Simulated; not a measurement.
A surface is cut from this relaxed crystal of SnAu5:

Space group R32:H (No. 155). a = 5.182 Å, b = 5.182 Å, c = 14.639 Å, α = 90.00°, β = 90.00°, γ = 120.00°
```tsv
atom	site	symmetry	x	y	z
Sn	3a	32	0.0000	0.0000	0.0000
Au	6c	3.	0.0000	0.0000	0.6706
Au	9e	.2	0.6667	0.0067	0.8333
```

Miller indices refer to the conventional cell of R32 (No. 155), a = 5.182 Å, b = 5.182 Å, c = 14.639 Å, α = 90.00°, β = 90.00°, γ = 120.00°.

The (001) slab of 5 planes, 9.9 Å thick with 15 Å of vacuum as cut; outer planes SnAu2 (top) and SnAu2 (bottom).

Computed with DFT PBE, scalar-relativistic, plane waves, PAW. Settings: cutoff 420 eV, Γ-centred mesh 9×9×1 on the computed 15-atom cell, Gaussian smearing of 0.10 eV; no spin polarisation. A dipole correction removes the field between periodic images along c.

The slab isn't stoichiometric (SnAu4), so its surface energy depends on the chemical potentials; it is given with the excess atoms taken from the element's standard state, a limit at which the compound may itself be unstable, so the figure can be too low.

With the atoms at the bulk's places:

```
Surface energy with the excess atoms taken from the elements : 0.40 J/m²
Work function                                                : 4.76 eV
```

Q: What changes when all atoms relax within this surface cell and its symmetry?

A: The energy falls by 0.021 J/m² a face, and the largest move is 0.14 Å.

```json
{
 "Surface energy with the excess atoms taken from the elements": "0.38 J/m²",
 "Work function": "4.69 eV"
}
```

```json
{"plane (bottom to top)": "1", "atoms": "SnAu2", "spacing to next, bulk (Å)": "2.440", "relaxed (Å)": "2.484", "change (%)": "+1.8", "rumpling (Å)": "0.163"}
{"plane (bottom to top)": "2", "atoms": "Au3", "spacing to next, bulk (Å)": "2.440", "relaxed (Å)": "2.449", "change (%)": "+0.4", "rumpling (Å)": "0.000"}
{"plane (bottom to top)": "3", "atoms": "SnAu2", "spacing to next, bulk (Å)": "2.440", "relaxed (Å)": "2.449", "change (%)": "+0.4", "rumpling (Å)": "0.039"}
{"plane (bottom to top)": "4", "atoms": "Au3", "spacing to next, bulk (Å)": "2.440", "relaxed (Å)": "2.484", "change (%)": "+1.8", "rumpling (Å)": "0.000"}
{"plane (bottom to top)": "5", "atoms": "SnAu2", "spacing to next, bulk (Å)": "", "relaxed (Å)": "", "change (%)": "", "rumpling (Å)": "0.163"}
```

Spin-orbit coupling is left out, which matters for the bands of heavy elements.

Run times: 6 of the runs behind this needed 5.2 s to 9.1 min of wall time each (median 30 s), on 1 to 2 threads of Arm Neoverse V1 or Intel Xeon 6975P-C (Granite Rapids), where recorded. For example: PBE single point (2 runs, 6 to 15 atoms), 23 to 37 s each on 2 threads; PBE relaxation (15 atoms), 2.9 min on 2 threads; PBE cell relaxation (6 atoms), 9.1 min on one thread. Launch command of the longest: `dft run input.yaml --threads 1 --pin off --max-ram 2560MiB --backend cpu --events-out ev --progress --plain --runs-dir out`. Each time covers all that its run computed. Some hosts were shared, so the times are rough. The program was a development build.
